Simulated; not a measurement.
**CH₂Al (quartet): correlated methods under varied settings at distance Al1–C2 = 4.150 Å**

Aim: run CH₂Al (quartet) at one geometry under a spread of methods and options, and see what each costs and gives.

Program: an electronic-structure code, Gaussian basis. Level of theory: the settings change from run to run. These are calculated values, not measurements.

18 further runs of the same task are left out: 15 that didn't finish, 3 set aside as unsound or not needed.

## 1. The geometry

The geometry derives from a PBE0/def2-TZVP stationary point (not a proven minimum). One bond is set to the value named and the two fragments are kept rigid.

4 atoms, charge 0, spin multiplicity 4.

Atoms are counted from 1 here; the program's logs count them from 0.

Bond lengths: Al1–H3 1.580 Å, Al1–H4 1.580 Å. Angles: H3–Al1–H4 124.6°.

## 2. MRCISD+Q(3,4)/6-31G

File in.yaml:

```yaml
crystal:
  periodic: [false, false, false]
  atoms:
    - {symbol: Al, position_ang: [0.000000, 0.000000, 1.179347]}
    - {symbol: C, position_ang: [0.000000, 0.000000, -2.970653]}
    - {symbol: H, position_ang: [0.000000, 1.398998, 1.914321]}
    - {symbol: H, position_ang: [0.000000, -1.398998, 1.914321]}
basis:
  gaussian: {orbitals: 6-31G}
magnetization: {spin_polarized: false, initial_magnetization: 3}
correlation: {method: fic_mrcisd_q, electrons: outside_noble_gas, active_space: {window: {electrons: 3, orbitals: 4}}}
```

Started as:

```
$ dft run in.yaml --threads 1 --pin off --events-out ev --progress --plain --max-ram 2393MiB
```

Output (excerpt; [...] marks lines left out):

```text
Functional definition: HF
  name "HF"
  cite "Fock, Z. Phys. 61, 126 (1930) doi:10.1007/BF01340294"
  parent pbe
[...]
329 factors; integrals over basis functions are off by at most 1.5e-4 eV
[...]
mean field -7637.30559039 eV, -280.6658036952 hartree, gradient 9.1e-6 eV, S^2 3.750000; 13 other end points of the search recorded, 0 dependent functions left out
reference -7637.30559039 eV, -280.6658036952 hartree; 12, 9 occupied and 14, 17 virtual orbitals, 329 factors
state -7637.30559039 eV, -280.6658036952 hartree
contracted CI cycle   1: correlation 0.00000000 eV, 0.0000000000 hartree, residual 9.33e0 eV
contracted CI cycle   2: correlation -2.07868666 eV, -0.0763903258 hartree, residual 1.59e0 eV
contracted CI cycle   3: correlation -2.15387975 eV, -0.0791536207 hartree, residual 3.93e-1 eV
contracted CI cycle   4: correlation -2.15826312 eV, -0.0793147066 hartree, residual 1.00e-1 eV
contracted CI cycle   5: correlation -2.15860812 eV, -0.0793273852 hartree, residual 4.64e-2 eV
contracted CI cycle   6: correlation -2.15870356 eV, -0.0793308928 hartree, residual 2.89e-2 eV
contracted CI cycle   7: correlation -2.15873055 eV, -0.0793318846 hartree, residual 1.59e-2 eV
contracted CI cycle   8: correlation -2.15873882 eV, -0.0793321882 hartree, residual 8.39e-3 eV
contracted CI cycle   9: correlation -2.15874102 eV, -0.0793322692 hartree, residual 3.74e-3 eV
contracted CI cycle  10: correlation -2.15874146 eV, -0.0793322855 hartree, residual 1.74e-3 eV
contracted CI cycle  11: correlation -2.15874155 eV, -0.0793322888 hartree, residual 7.72e-4 eV
state -7637.30559039 eV, -280.6658036952 hartree; corrected -7639.61060863 eV, -280.7505115530 hartree
WARN: 1 active orbitals are nearly empty or full. The corrections depend on them more than the energy does, and are more stable in an active space without them
Total energy: -7639.61060863 eV, -280.7505115530 hartree
```

Run time: 2.2 s. Hardware: 1 thread of Arm Neoverse N1, shared host.

From the report: 2 determinants; active occupations 1.00, 1.00, 1.00, 0.00. The report marks this result as in doubt.

## 3. BCCD(T) on UHF/STO-3G

File in.yaml:

```yaml
crystal:
  periodic: [false, false, false]
  atoms:
    - {symbol: Al, position_ang: [0.000000, 0.000000, 1.179347]}
    - {symbol: C, position_ang: [0.000000, 0.000000, -2.970653]}
    - {symbol: H, position_ang: [0.000000, 1.398998, 1.914321]}
    - {symbol: H, position_ang: [0.000000, -1.398998, 1.914321]}
basis:
  gaussian: {orbitals: STO-3G, fitting: {mean_field: def2-universal-jkfit}}
magnetization: {spin_polarized: true, initial_magnetization: 3}
correlation: {method: bccd_t, electrons: outside_noble_gas}
```

Launched as before.

Output (excerpt; [...] marks lines left out):

```text
Functional definition: HF
  name "HF"
  cite "Fock, Z. Phys. 61, 126 (1930) doi:10.1007/BF01340294"
  parent pbe
[...]
239 factors; integrals over basis functions are off by at most 7.0e-3 eV
[...]
mean field -7544.87678467 eV, -277.2691077353 hartree, gradient 1.0e-9 eV, S^2 3.754438; 17 other end points of the search recorded, 0 dependent functions left out
determinant -7544.87678467 eV, -277.2691077353 hartree, with singles and doubles -7546.45271077 eV, -277.3270219513 hartree
determinant -7544.87296805 eV, -277.2689674773 hartree, with singles and doubles -7546.44929010 eV, -277.3268962442 hartree
determinant -7544.87218277 eV, -277.2689386188 hartree, with singles and doubles -7546.45038149 eV, -277.3269363518 hartree
determinant -7542.44973402 eV, -277.1799152692 hartree, with singles and doubles -7543.47625499 eV, -277.2176392190 hartree
[...]
determinant -7544.87678467 eV, -277.2691077353 hartree, with singles and doubles -7546.45318125 eV, -277.3270392413 hartree
determinant -7544.87296805 eV, -277.2689674773 hartree, with singles and doubles -7546.44975464 eV, -277.3269133157 hartree
determinant -7544.87218277 eV, -277.2689386188 hartree, with singles and doubles -7546.45071132 eV, -277.3269484730 hartree
6 core orbitals not correlated: weight in the atoms' cores, before any rotation towards them, 0.999 or more for the frozen orbitals, at most 0.000 for the correlated occupied ones
reference -7544.87678467 eV, -277.2691077353 hartree; 6, 3 occupied and 4, 7 virtual orbitals, 239 factors
second order -0.91582339 eV of doubles, -0.00000000 eV of singles
cycle   1  -1.57690529 eV  change   -5.1e-4 eV  update   2.5e-3
[...]
cycle   6  -1.57555129 eV  change   -2.2e-6 eV  update   4.3e-6
perturbative correction -0.01056014 eV, -0.0003880781 hartree
Total energy: -7546.46289610 eV, -277.3273962552 hartree
```

Wall time 1.4 s (1 thread of Arm Neoverse N1, shared host).

From the report: ⟨S²⟩ of the determinant 3.754 (pure quartet: 3.75); correlation -1.5861 eV; largest double amplitude 0.15.

## 4. BCCD/6-31G

in.yaml, as its differences from that of step 3:

```diff
@@ -8,4 +8,5 @@
 basis:
-  gaussian: {orbitals: STO-3G, fitting: {mean_field: def2-universal-jkfit}}
+  gaussian: {orbitals: 6-31G, fitting: {mean_field: def2-universal-jkfit}}
 magnetization: {spin_polarized: true, initial_magnetization: 3}
-correlation: {method: bccd_t, electrons: outside_noble_gas}
+hamiltonian: {xc: {name: PBE0}}
+correlation: {method: bccd, electrons: valence, diis_vectors: 4}
```

The command is unchanged.

Output (excerpt; [...] marks lines left out):

```text
Functional definition: PBE0
  name "PBE0"
  cite "Adamo & Barone, J. Chem. Phys. 110, 6158 (1999) doi:10.1063/1.478522"
  cite "Perdew, Burke & Ernzerhof, Phys. Rev. Lett. 77, 3865 (1996) doi:10.1103/PhysRevLett.77.3865"
  parent pbe
[...]
239 factors; integrals over basis functions are off by at most 9.9e-2 eV
[...]
mean field -7651.95550519 eV, -281.2041781340 hartree, gradient 1.6e-6 eV, S^2 3.751528; 4 other end points of the search recorded, 0 dependent functions left out
6 core orbitals not correlated: weight in the atoms' cores, before any rotation towards them, 1.000 or more for the frozen orbitals, at most 0.000 for the correlated occupied ones
reference -7637.01240017 eV, -280.6550291533 hartree; 6, 3 occupied and 14, 17 virtual orbitals, 239 factors
second order -1.59261196 eV of doubles, -0.17383556 eV of singles
cycle   1  -2.23400370 eV  change   -4.7e-1 eV  update   6.3e-2
[...]
cycle  15  -2.51135832 eV  change    3.5e-6 eV  update   6.5e-6
Total energy: -7639.52375849 eV, -280.7473198692 hartree
```

It took 2.4 s on 1 thread of Arm Neoverse N1, shared host.

From the report: ⟨S²⟩ of the determinant 3.752 (pure quartet: 3.75); correlation -2.5114 eV; largest double amplitude 0.12.

## 5. CCSDT on ROHF/6-31G

File in.yaml:

```yaml
crystal:
  periodic: [false, false, false]
  atoms:
    - {symbol: Al, position_ang: [0.000000, 0.000000, 1.179347]}
    - {symbol: C, position_ang: [0.000000, 0.000000, -2.970653]}
    - {symbol: H, position_ang: [0.000000, 1.398998, 1.914321]}
    - {symbol: H, position_ang: [0.000000, -1.398998, 1.914321]}
basis:
  gaussian: {orbitals: 6-31G}
magnetization: {spin_polarized: false, initial_magnetization: 3}
hamiltonian: {pseudopotentials: {relativity: scalar}}
correlation: {method: ccsdt, electrons: outside_noble_gas}
accuracy: high
```

Same command.

Output (excerpt; [...] marks lines left out):

```text
Functional definition: HF
  name "HF"
  cite "Fock, Z. Phys. 61, 126 (1930) doi:10.1007/BF01340294"
  parent pbe
[...]
567 factors; integrals over basis functions are off by at most 6.2e-9 eV
[...]
mean field -7648.48188866 eV, -281.0765250811 hartree, gradient 2.8e-8 eV, S^2 3.750000; 16 other end points of the search recorded, 0 dependent functions left out
[...]
determinant -7648.48188866 eV, -281.0765250811 hartree, with singles and doubles -7650.73908901 eV, -281.1594756639 hartree
determinant -7648.39449715 eV, -281.0733135023 hartree, with singles and doubles -7650.63560075 eV, -281.1556725406 hartree
determinant -7648.38948147 eV, -281.0731291795 hartree, with singles and doubles -7650.63112638 eV, -281.1555081104 hartree
determinant -7646.79183149 eV, -281.0144166256 hartree, with singles and doubles -7649.32886539 eV, -281.1076509019 hartree
[...]
determinant -7646.67205489 eV, -281.0100149169 hartree, with singles and doubles -7649.21327414 eV, -281.1034030018 hartree
determinant -7648.48188866 eV, -281.0765250811 hartree, with singles and doubles -7650.73934906 eV, -281.1594852204 hartree
determinant -7648.39449715 eV, -281.0733135023 hartree, with singles and doubles -7650.63570713 eV, -281.1556764497 hartree
determinant -7648.38948147 eV, -281.0731291795 hartree, with singles and doubles -7650.63131458 eV, -281.1555150268 hartree
6 core orbitals not correlated: weight in the atoms' cores, before any rotation towards them, 1.000 or more for the frozen orbitals, at most 0.000 for the correlated occupied ones
reference -7648.48188866 eV, -281.0765250811 hartree; 6, 3 occupied and 14, 17 virtual orbitals, 567 factors
second order -1.47078184 eV of doubles, -0.02191543 eV of singles
cycle   1  -1.95804611 eV  change   -4.6e-1 eV  update   6.4e-2
[...]
cycle  46  -2.29602994 eV  change   2.1e-11 eV  update  7.8e-10
Total energy: -7650.77791861 eV, -281.1609026253 hartree
Relativity: scalar
```

It took 7 s on 1 thread of Arm Neoverse N1, shared host.

From the report: correlation -2.2960 eV; T1 0.015; largest double amplitude 0.12.

## 6. CCSD(T) on ROHF/6-31G

in.yaml, as its differences from that of step 5:

```diff
@@ -8,6 +8,5 @@
 basis:
-  gaussian: {orbitals: 6-31G}
+  gaussian: {orbitals: 6-31G, point_charges: [{charge: 0.50, position_ang: [2.633, 0.905, -0.160]}]}
 magnetization: {spin_polarized: false, initial_magnetization: 3}
-hamiltonian: {pseudopotentials: {relativity: scalar}}
-correlation: {method: ccsdt, electrons: outside_noble_gas}
-accuracy: high
+correlation: {method: ccsd_t, electrons: valence}
+output: {forces: true}
```

Launched as before.

Output (excerpt; [...] marks lines left out):

```text
Functional definition: HF
  name "HF"
  cite "Fock, Z. Phys. 61, 126 (1930) doi:10.1007/BF01340294"
  parent pbe
[...]
329 factors; integrals over basis functions are off by at most 1.5e-4 eV
[...]
mean field -7637.23602930 eV, -280.6632473722 hartree, gradient 1.9e-7 eV, S^2 3.750000; 14 other end points of the search recorded, 0 dependent functions left out
[...]
determinant -7637.23602930 eV, -280.6632473722 hartree, with singles and doubles -7639.51574545 eV, -280.7470253956 hartree
determinant -7637.18850654 eV, -280.6615009430 hartree, with singles and doubles -7639.45670613 eV, -280.7448557406 hartree
determinant -7637.15013080 eV, -280.6600906605 hartree, with singles and doubles -7639.42118296 eV, -280.7435502883 hartree
determinant -7635.55918831 eV, -280.6016246024 hartree, with singles and doubles -7638.13123078 eV, -280.6961454197 hartree
[...]
6 core orbitals not correlated: weight in the atoms' cores, before any rotation towards them, 1.000 or more for the frozen orbitals, at most 0.000 for the correlated occupied ones
reference -7637.23602930 eV, -280.6632473722 hartree; 6, 3 occupied and 14, 17 virtual orbitals, 329 factors
second order -1.48357489 eV of doubles, -0.02192916 eV of singles
cycle   1  -2.28012979 eV  change    4.0e-6 eV  update   6.0e-6
[...]
cycle  13  -2.28012702 eV  change  -1.4e-10 eV  update   2.3e-8
perturbative correction -0.02587693 eV, -0.0009509598 hartree
[...]
Total energy: -7639.54203325 eV, -280.7479914545 hartree
Atom 0 at     0.000000     0.000000     1.179347 Å, force     0.336443    -0.113093    -0.535735 eV/Å
Atom 1 at     0.000000     0.000000    -2.970653 Å, force     0.020200     0.006047     0.085513 eV/Å
Atom 2 at     0.000000     1.398998     1.914321 Å, force    -0.114771     0.622950     0.302388 eV/Å
Atom 3 at     0.000000    -1.398998     1.914321 Å, force    -0.202597    -0.549069     0.248283 eV/Å
Dipole moment:    -0.258556    -0.073251     0.051448 e Å
```

Run time: 6 s. Hardware: 1 thread of Arm Neoverse N1, shared host.

From the report: correlation -2.3060 eV; T1 0.017; largest double amplitude 0.12.

## 7. CASCI(3,4)/6-31G

in.yaml, as its differences from that of step 6:

```diff
@@ -8,5 +8,6 @@
 basis:
-  gaussian: {orbitals: 6-31G, point_charges: [{charge: 0.50, position_ang: [2.633, 0.905, -0.160]}]}
+  gaussian: {orbitals: 6-31G}
 magnetization: {spin_polarized: false, initial_magnetization: 3}
-correlation: {method: ccsd_t, electrons: valence}
-output: {forces: true}
+correlation: {active_space: {window: {electrons: 3, orbitals: 4}, fixed_orbitals: true}}
+accuracy: high
+scf: {lower_state_search: off}
```

Same command.

Output:

```text
Functional definition: HF
  name "HF"
  cite "Fock, Z. Phys. 61, 126 (1930) doi:10.1007/BF01340294"
  parent pbe
  exchange = exact_x
  correlation = 0
these checks for a lower state are left out or cut short: stability, starts, cluster_reference, orbital_swaps, neighbouring_geometries, increment
568 factors; integrals over basis functions are off by at most 5.8e-9 eV
mean field evaluation 1: about -7635.4294 eV, gradient 9.0e0 eV
mean field evaluation 2: about -7635.4308 eV, gradient 9.0e0 eV
mean field evaluation 4: about -7637.0473 eV, gradient 2.8e0 eV
mean field evaluation 8: about -7637.3052 eV, gradient 1.5e-1 eV
mean field -7637.30570221 eV, -280.6658078045 hartree, gradient 2.9e-8 eV, S^2 3.750000; 0 other end points of the search recorded, 0 dependent functions left out
reference -7637.30570221 eV, -280.6658078045 hartree; 12, 9 occupied and 14, 17 virtual orbitals, 568 factors
state -7637.30570221 eV, -280.6658078045 hartree
Total energy: -7637.30570221 eV, -280.6658078045 hartree
Checks for a lower state left out: stability, starts, cluster_reference, orbital_swaps, neighbouring_geometries, increment
```

Run time: 0.34 s. Hardware: 1 thread of Arm Neoverse N1, shared host.

From the report: 2 determinants; active occupations 1.00, 1.00, 1.00, 0.00. With so small a space the active step adds no correlation: the energy is the mean field's.

## 8. CASCI(9,7)/STO-3G

in.yaml, as its differences from that of step 7:

```diff
@@ -8,6 +8,8 @@
 basis:
-  gaussian: {orbitals: 6-31G}
+  gaussian: {orbitals: STO-3G}
 magnetization: {spin_polarized: false, initial_magnetization: 3}
-correlation: {active_space: {window: {electrons: 3, orbitals: 4}, fixed_orbitals: true}}
+hamiltonian: {pseudopotentials: {relativity: none}}
+correlation: {active_space: {window: {electrons: 9, orbitals: 7}, fixed_orbitals: true}}
 accuracy: high
 scf: {lower_state_search: off}
+output: {forces: true}
```

Same command.

Output (excerpt; [...] marks lines left out):

```text
Functional definition: HF
  name "HF"
  cite "Fock, Z. Phys. 61, 126 (1930) doi:10.1007/BF01340294"
  parent pbe
[...]
243 factors; integrals over basis functions are off by at most 5.0e-9 eV
[...]
mean field -7544.84255973 eV, -277.2678499920 hartree, gradient 8.5e-9 eV, S^2 3.750000; 1 other end points of the search recorded, 0 dependent functions left out
reference -7544.84255973 eV, -277.2678499920 hartree; 12, 9 occupied and 4, 7 virtual orbitals, 243 factors
state -7545.39288320 eV, -277.2880740065 hartree
[...]
Total energy: -7545.39288320 eV, -277.2880740065 hartree
Atom 0 at     0.000000     0.000000     1.179347 Å, force    -0.000000    -0.000000     0.474033 eV/Å
Atom 1 at     0.000000     0.000000    -2.970653 Å, force    -0.000000     0.000000    -0.010477 eV/Å
Atom 2 at     0.000000     1.398998     1.914321 Å, force    -0.000000    -1.839877    -0.231778 eV/Å
Atom 3 at     0.000000    -1.398998     1.914321 Å, force     0.000000     1.839877    -0.231778 eV/Å
Dipole moment:    -0.000000    -0.000000    -0.288663 e Å
Checks for a lower state left out: starts, cluster_reference, orbital_swaps, neighbouring_geometries, increment
```

Wall time 0.27 s (1 thread of Arm Neoverse N1, shared host).

From the report: 63 determinants; active occupations 2.00, 2.00, 1.95, 1.00, 1.00, 1.00, 0.05.

## 9. NEVPT4(SD)(9,7)/6-31G

File in.yaml:

```yaml
crystal:
  periodic: [false, false, false]
  atoms:
    - {symbol: Al, position_ang: [0.000000, 0.000000, 1.179347]}
    - {symbol: C, position_ang: [0.000000, 0.000000, -2.970653]}
    - {symbol: H, position_ang: [0.000000, 1.398998, 1.914321]}
    - {symbol: H, position_ang: [0.000000, -1.398998, 1.914321]}
basis:
  gaussian: {orbitals: 6-31G}
magnetization: {spin_polarized: false, initial_magnetization: 3}
hamiltonian: {pseudopotentials: {relativity: scalar}}
correlation: {method: fic_nevpt4_sd, electrons: outside_noble_gas, active_space: {window: {electrons: 9, orbitals: 7}}}
```

The command is unchanged.

Output (excerpt; [...] marks lines left out):

```text
Functional definition: HF
  name "HF"
  cite "Fock, Z. Phys. 61, 126 (1930) doi:10.1007/BF01340294"
  parent pbe
[...]
329 factors; integrals over basis functions are off by at most 1.5e-4 eV
[...]
mean field -7648.48177731 eV, -281.0765209890 hartree, gradient 9.1e-6 eV, S^2 3.750000; 13 other end points of the search recorded, 0 dependent functions left out
reference -7648.48177731 eV, -281.0765209890 hartree; 12, 9 occupied and 14, 17 virtual orbitals, 329 factors
state -7648.98593079 eV, -281.0950482878 hartree
state -7648.98593079 eV, -281.0950482878 hartree; corrected -7650.60742190 eV, -281.1546369870 hartree
state -7648.89843782 eV, -281.0918329804 hartree
state -7648.89843782 eV, -281.0918329804 hartree; corrected -7650.54026591 eV, -281.1521690499 hartree
state -7648.98593079 eV, -281.0950482878 hartree; corrected -7650.60742190 eV, -281.1546369870 hartree
state -7648.58233597 eV, -281.0802164517 hartree
state -7648.58233597 eV, -281.0802164517 hartree; corrected -7650.51681733 eV, -281.1513073303 hartree
state -7648.98593079 eV, -281.0950482878 hartree; corrected -7650.60742190 eV, -281.1546369870 hartree
[...]
Total energy: -7650.60742190 eV, -281.1546369870 hartree
Relativity: scalar
```

Run time: 6 s. Hardware: 1 thread of Arm Neoverse N1, shared host.

From the report: 72 determinants; active occupations 2.00, 2.00, 1.96, 1.00, 1.00, 1.00, 0.04.

## 10. CCSDT/6-31G

in.yaml, as its differences from that of step 9:

```diff
@@ -10,3 +10,3 @@
 magnetization: {spin_polarized: false, initial_magnetization: 3}
-hamiltonian: {pseudopotentials: {relativity: scalar}}
-correlation: {method: fic_nevpt4_sd, electrons: outside_noble_gas, active_space: {window: {electrons: 9, orbitals: 7}}}
+hamiltonian: {xc: {name: PBE0}}
+correlation: {method: ccsdt, electrons: valence}
```

Launched as before.

Output (excerpt; [...] marks lines left out):

```text
Functional definition: PBE0
  name "PBE0"
  cite "Adamo & Barone, J. Chem. Phys. 110, 6158 (1999) doi:10.1063/1.478522"
  cite "Perdew, Burke & Ernzerhof, Phys. Rev. Lett. 77, 3865 (1996) doi:10.1103/PhysRevLett.77.3865"
  parent pbe
[...]
554 factors; integrals over basis functions are off by at most 1.2e-7 eV
[...]
mean field -7651.94132886 eV, -281.2036571635 hartree, gradient 1.8e-6 eV, S^2 3.750000; 6 other end points of the search recorded, 0 dependent functions left out
[...]
6 core orbitals not correlated: weight in the atoms' cores, before any rotation towards them, 1.000 or more for the frozen orbitals, at most 0.000 for the correlated occupied ones
reference -7636.98446507 eV, -280.6540025574 hartree; 6, 3 occupied and 14, 17 virtual orbitals, 554 factors
second order -1.59524388 eV of doubles, -0.19041194 eV of singles
cycle   1  -2.24136350 eV  change   -4.6e-1 eV  update   6.6e-2
[...]
cycle  27  -2.57723406 eV  change   -2.8e-7 eV  update   9.0e-7
Total energy: -7639.56169914 eV, -280.7487141624 hartree
```

Wall time 8.5 s (1 thread of Arm Neoverse N1, shared host).

From the report: correlation -2.5772 eV; T1 0.041; largest double amplitude 0.12. The orbitals are Kohn-Sham ones, so correlation energy and T1 don't compare with those on Hartree-Fock orbitals.

## 11. All runs side by side

Where basis and cores are those of an earlier FCI/6-31G run (-7639.6014 eV), and the state is the same kind, the miss against it is given. † marks a result that the program doubts.

| level | correlated | functions | energy (eV) | from FCI (meV) | time |
| --- | --- | --- | --- | --- | --- |
| MRCISD+Q(3,4)/6-31G † | outside noble gas | 26 | -7639.6106 | -9.3 | 2.2 s |
| BCCD(T) on UHF/STO-3G | outside noble gas | 16 | -7546.4629 |  | 1.4 s |
| BCCD/6-31G (on PBE0 orbitals) | valence | 26 | -7639.5238 | 77.6 | 2.4 s |
| CCSDT on ROHF/6-31G (relativity set) | outside noble gas | 26 | -7650.7779 |  | 7 s |
| CCSD(T) on ROHF/6-31G (beside a point charge) | valence | 26 | -7639.5420 |  | 6 s |
| CASCI(3,4)/6-31G |  | 26 | -7637.3057 | 2295.7 | 0.34 s |
| CASCI(9,7)/STO-3G |  | 16 | -7545.3929 |  | 0.27 s |
| NEVPT4(SD)(9,7)/6-31G (relativity set) | outside noble gas | 26 | -7650.6074 |  | 6 s |
| CCSDT/6-31G (on PBE0 orbitals) | valence | 26 | -7639.5617 | 39.7 | 8.5 s |

## 12. Summary of results

```
quantity                                  value
    runs                                      9
quickest              CASCI(9,7)/STO-3G, 0.27 s
 slowest  CCSDT/6-31G (on PBE0 orbitals), 8.5 s
```

In words: Total energies in different bases, with other cores or another treatment of relativity can't be set against each other. CCSDT/6-31G (on PBE0 orbitals) took 32 times as long as CASCI(9,7)/STO-3G; the jobs differ in more than the method. Among the correlated runs with a miss given, it spans -9 to +78 meV. Hartree-Fock, CASSCF and CASCI lack dynamic correlation by design. Cores frozen from Kohn-Sham orbitals shift the total energy.
